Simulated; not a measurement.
**Si2H4 (triplet): one geometry, many settings at distance Si1–H5 along a hydrogen transfer = 1.606 Å**

Aim: run Si2H4 (triplet) at one geometry under a spread of methods and options, and see what each costs and gives.

Method: the settings change from run to run; program: unnamed code, Gaussian basis.

10 further runs of the same task are left out: 10 that didn't finish.

## Step 1: The system

The geometry derives from fragments relaxed apart (PBE0/def2-TZVP) and kept rigid, so it is no stationary point. A hydrogen atom is moved between rigid fragments.

6 atoms, charge 0, spin multiplicity 3.

Atoms are counted from 1 here; the program's logs count them from 0.

Bond lengths: Si1–H2 1.485 Å, Si1–H3 1.485 Å, Si1–H4 1.485 Å, Si1–H5 1.606 Å. Angles: H2–Si1–H3 109.5°, H2–Si1–H4 109.5°, H2–Si1–H5 109.5°, H3–Si1–H4 109.5°, H3–Si1–H5 109.5°, H4–Si1–H5 109.5°.

## Step 2: MRCISD+Q(4,3)/STO-3G

Contents of in.yaml:

```yaml
crystal:
  periodic: [false, false, false]
  atoms:
    - {symbol: Si, position_ang: [-1.762194, 0.000000, 0.000000]}
    - {symbol: H, position_ang: [-2.257066, 1.399708, 0.000000]}
    - {symbol: H, position_ang: [-2.257065, -0.699854, 1.212183]}
    - {symbol: H, position_ang: [-2.257066, -0.699854, -1.212182]}
    - {symbol: H, position_ang: [-0.156194, 0.000000, 0.000000]}
    - {symbol: Si, position_ang: [2.010806, 0.000000, 0.000000]}
basis:
  gaussian: {orbitals: STO-3G}
magnetization: {spin_polarized: false, initial_magnetization: 2}
correlation: {method: fic_mrcisd_q, electrons: outside_noble_gas, active_space: {window: {electrons: 4, orbitals: 3}, states: [{multiplicity: 3, weights: [1, 0.5]}]}}
```

Run with:

```sh
dft run in.yaml --threads 1 --pin off --events-out ev --progress --plain --max-ram 2393MiB
```

What it wrote (excerpt; [...] marks lines left out):

```text
Functional definition: HF
  name "HF"
  cite "Fock, Z. Phys. 61, 126 (1930) doi:10.1007/BF01340294"
  parent pbe
[...]
356 factors; integrals over basis functions are off by at most 3.0e-8 eV
[...]
mean field -15601.96087924 eV, -573.3614869233 hartree, gradient 6.0e-7 eV, S^2 2.000000; 7 other end points of the search recorded, 0 dependent functions left out
reference -15601.96087924 eV, -573.3614869233 hartree; 17, 15 occupied and 5, 7 virtual orbitals, 356 factors
state -15601.96005792 eV, -573.3614567401 hartree
state -15593.17219386 eV, -573.0385086926 hartree
contracted CI cycle   1: correlation 0.00000000 eV, 0.0000000000 hartree, residual 8.97e0 eV
contracted CI cycle   2: correlation -2.20238119 eV, -0.0809360158 hartree, residual 1.60e0 eV
contracted CI cycle   3: correlation -2.27157888 eV, -0.0834789843 hartree, residual 4.51e-1 eV
contracted CI cycle   4: correlation -2.27769071 eV, -0.0837035898 hartree, residual 1.37e-1 eV
contracted CI cycle   5: correlation -2.27818171 eV, -0.0837216338 hartree, residual 3.15e-2 eV
contracted CI cycle   6: correlation -2.27820562 eV, -0.0837225123 hartree, residual 1.23e-2 eV
contracted CI cycle   7: correlation -2.27820969 eV, -0.0837226618 hartree, residual 3.58e-3 eV
contracted CI cycle   8: correlation -2.27821006 eV, -0.0837226755 hartree, residual 9.31e-4 eV
[...]
contracted CI cycle   9: correlation -2.18876048 eV, -0.0804354640 hartree, residual 3.93e-1 eV
contracted CI cycle  10: correlation -2.18429153 eV, -0.0802712333 hartree, residual 1.46e-1 eV
contracted CI cycle  11: correlation -2.18483303 eV, -0.0802911327 hartree, residual 4.90e-2 eV
contracted CI cycle  12: correlation -2.18495984 eV, -0.0802957929 hartree, residual 3.94e-2 eV
contracted CI cycle  13: correlation -2.18490111 eV, -0.0802936347 hartree, residual 3.47e-2 eV
contracted CI cycle  14: correlation -2.18494767 eV, -0.0802953458 hartree, residual 1.82e-2 eV
contracted CI cycle  15: correlation -2.18496330 eV, -0.0802959203 hartree, residual 1.33e-2 eV
contracted CI cycle  16: correlation -2.18490580 eV, -0.0802938072 hartree, residual 1.10e-1 eV
contracted CI cycle  17: correlation -2.18496680 eV, -0.0802960490 hartree, residual 9.87e-3 eV
contracted CI cycle  18: correlation -2.18497164 eV, -0.0802962266 hartree, residual 6.01e-3 eV
contracted CI cycle  19: correlation -2.18497293 eV, -0.0802962741 hartree, residual 2.58e-3 eV
contracted CI cycle  20: correlation -2.18497256 eV, -0.0802962604 hartree, residual 3.04e-3 eV
contracted CI cycle  21: correlation -2.18497276 eV, -0.0802962679 hartree, residual 8.01e-4 eV
contracted CI cycle  22: correlation -2.18497278 eV, -0.0802962686 hartree, residual 2.90e-4 eV
contracted CI cycle  23: correlation -2.18497277 eV, -0.0802962685 hartree, residual 4.86e-4 eV
contracted CI cycle  24: correlation -2.18497278 eV, -0.0802962686 hartree, residual 1.56e-4 eV
state -15593.17219386 eV, -573.0385086926 hartree; corrected -15595.68710449 eV, -573.1309299537 hartree
Total energy: -15601.49199437 eV, -573.3442557219 hartree
```

Wall time 0.75 s (1 thread of Arm Neoverse V2, shared host).

From the report: 4 determinants; active occupations (of the averaged states) 1.67, 1.33, 1.00.

## Step 3: CASSCF(10,6)/6-31G

Edit in.yaml of step 2 so:

```diff
@@ -10,4 +10,4 @@
 basis:
-  gaussian: {orbitals: STO-3G}
+  gaussian: {orbitals: 6-31G}
 magnetization: {spin_polarized: false, initial_magnetization: 2}
-correlation: {method: fic_mrcisd_q, electrons: outside_noble_gas, active_space: {window: {electrons: 4, orbitals: 3}, states: [{multiplicity: 3, weights: [1, 0.5]}]}}
+correlation: {active_space: {window: {electrons: 10, orbitals: 6}, states: [{multiplicity: 3, weights: [0.5, 1, 1]}], root: 1}}
```

Same command.

What it wrote:

```text
Functional definition: HF
  name "HF"
  cite "Fock, Z. Phys. 61, 126 (1930) doi:10.1007/BF01340294"
  parent pbe
  exchange = exact_x
  correlation = 0
721 factors; integrals over basis functions are off by at most 7.9e-8 eV
mean field evaluation 1: about -15781.8532 eV, gradient 9.2e0 eV
mean field evaluation 2: about -15781.8563 eV, gradient 9.2e0 eV
mean field evaluation 4: about -15782.5779 eV, gradient 4.0e-1 eV
mean field evaluation 8: about -15782.5797 eV, gradient 1.4e-4 eV
mean field evaluation 16: about -15781.9755 eV, gradient 7.2e-5 eV
mean field evaluation 32: about -15781.9755 eV, gradient 1.4e-2 eV
mean field -15782.57969554 eV, -579.9991059942 hartree, gradient 1.4e-6 eV, S^2 2.000000; 7 other end points of the search recorded, 0 dependent functions left out
reference -15782.57969554 eV, -579.9991059942 hartree; 17, 15 occupied and 17, 19 virtual orbitals, 721 factors
state -15782.54693024 eV, -579.9979018918 hartree
state -15776.19084536 eV, -579.7643200808 hartree
state -15776.19084535 eV, -579.7643200805 hartree
Total energy: -15776.19084536 eV, -579.7643200808 hartree
```

It took 2.4 s on 1 thread of Arm Neoverse V2, shared host.

From the report: 36 determinants; active occupations (of the averaged states) 2.00, 2.00, 2.00, 1.40, 1.40, 1.20.

## Step 4: CCSD(T) on UHF/6-31G

Edit in.yaml of step 3 so:

```diff
@@ -11,3 +11,6 @@
   gaussian: {orbitals: 6-31G}
-magnetization: {spin_polarized: false, initial_magnetization: 2}
-correlation: {active_space: {window: {electrons: 10, orbitals: 6}, states: [{multiplicity: 3, weights: [0.5, 1, 1]}], root: 1}}
+magnetization: {spin_polarized: true, initial_magnetization: 2}
+hamiltonian: {pseudopotentials: {relativity: none}}
+correlation: {method: ccsd_t, electrons: valence}
+accuracy: high
+scf: {lower_state_search: off}
```

Same command.

What it wrote (excerpt; [...] marks lines left out):

```text
Functional definition: HF
  name "HF"
  cite "Fock, Z. Phys. 61, 126 (1930) doi:10.1007/BF01340294"
  parent pbe
[...]
764 factors; integrals over basis functions are off by at most 3.8e-9 eV
[...]
mean field -15782.60623710 eV, -580.0000813787 hartree, gradient 1.6e-8 eV, S^2 2.004068; 0 other end points of the search recorded, 0 dependent functions left out
10 core orbitals not correlated: weight in the atoms' cores, before any rotation towards them, 1.000 or more for the frozen orbitals, at most 0.000 for the correlated occupied ones
reference -15782.60623710 eV, -580.0000813787 hartree; 7, 5 occupied and 17, 19 virtual orbitals, 764 factors
second order -2.17542804 eV of doubles, -0.00000000 eV of singles
cycle   1  -2.75270696 eV  change   -5.8e-1 eV  update   6.7e-2
[...]
cycle  25  -3.05353091 eV  change   9.7e-10 eV  update   1.2e-9
perturbative correction -0.03633322 eV, -0.0013352214 hartree
Total energy: -15785.69610124 eV, -580.1136317913 hartree
Checks for a lower state left out: stability, starts, cluster_reference, orbital_swaps, neighbouring_geometries, increment
```

Wall time 0.9 s (1 thread of Arm Neoverse V2, shared host).

From the report: ⟨S²⟩ of the determinant 2.004 (pure triplet: 2.00); correlation -3.0899 eV; T1 0.009; largest double amplitude 0.06.

## Step 5: CCSD on ROHF/cc-pVDZ

Edit in.yaml of step 4 so:

```diff
@@ -10,7 +10,6 @@
 basis:
-  gaussian: {orbitals: 6-31G}
-magnetization: {spin_polarized: true, initial_magnetization: 2}
-hamiltonian: {pseudopotentials: {relativity: none}}
-correlation: {method: ccsd_t, electrons: valence}
+  gaussian: {orbitals: cc-pVDZ}
+magnetization: {spin_polarized: false, initial_magnetization: 2}
+correlation: {method: ccsd, electrons: outside_noble_gas, diis_vectors: 4}
 accuracy: high
-scf: {lower_state_search: off}
+scf: {omitted_lower_state_checks: [cluster_reference]}
```

Same command.

What it wrote (excerpt; [...] marks lines left out):

```text
Functional definition: HF
  name "HF"
  cite "Fock, Z. Phys. 61, 126 (1930) doi:10.1007/BF01340294"
  parent pbe
[...]
1235 factors; integrals over basis functions are off by at most 4.0e-9 eV
[...]
mean field -15784.89342315 eV, -580.0841339156 hartree, gradient 3.0e-8 eV, S^2 2.000000; 7 other end points of the search recorded, 0 dependent functions left out
10 core orbitals not correlated: weight in the atoms' cores, before any rotation towards them, 1.000 or more for the frozen orbitals, at most 0.000 for the correlated occupied ones
reference -15784.89342315 eV, -580.0841339156 hartree; 7, 5 occupied and 39, 41 virtual orbitals, 1235 factors
second order -4.56865554 eV of doubles, -0.06443890 eV of singles
cycle   1  -5.60429723 eV  change   -9.7e-1 eV  update   7.8e-2
[...]
cycle  26  -5.96662927 eV  change   3.4e-10 eV  update   1.2e-9
Total energy: -15790.86005242 eV, -580.3034034970 hartree
Checks for a lower state left out: cluster_reference
```

It took 3.8 s on 1 thread of Arm Neoverse V2, shared host.

From the report: correlation -5.9666 eV; T1 0.017; largest double amplitude 0.06.

## Step 6: The runs in one table

Where basis and cores are those of an earlier UCCSDT(Q)/cc-pVDZ run (-15791.0140 eV), and the state is the same kind, the miss against it is given.

```csv
level,correlated,functions,energy (eV),from UCCSDT(Q) (meV),time
"MRCISD+Q(4,3)/STO-3G (mean of several states)",outside noble gas,22,-15601.4920,,0.75 s
"CASSCF(10,6)/6-31G (excited root 1 of an average)",,34,-15776.1908,,2.4 s
CCSD(T) on UHF/6-31G,valence,34,-15785.6961,,0.9 s
CCSD on ROHF/cc-pVDZ,outside noble gas,56,-15790.8601,153.9,3.8 s
```

## Step 7: Outcome

```
quantity                                                  value
    runs                                                      4
quickest  MRCISD+Q(4,3)/STO-3G (mean of several states), 0.75 s
 slowest                            CCSD on ROHF/cc-pVDZ, 3.8 s
```

Total energies in different bases, with other cores or another treatment of relativity can't be set against each other. CCSD on ROHF/cc-pVDZ took 5 times as long as MRCISD+Q(4,3)/STO-3G (mean of several states); the jobs differ in more than the method.
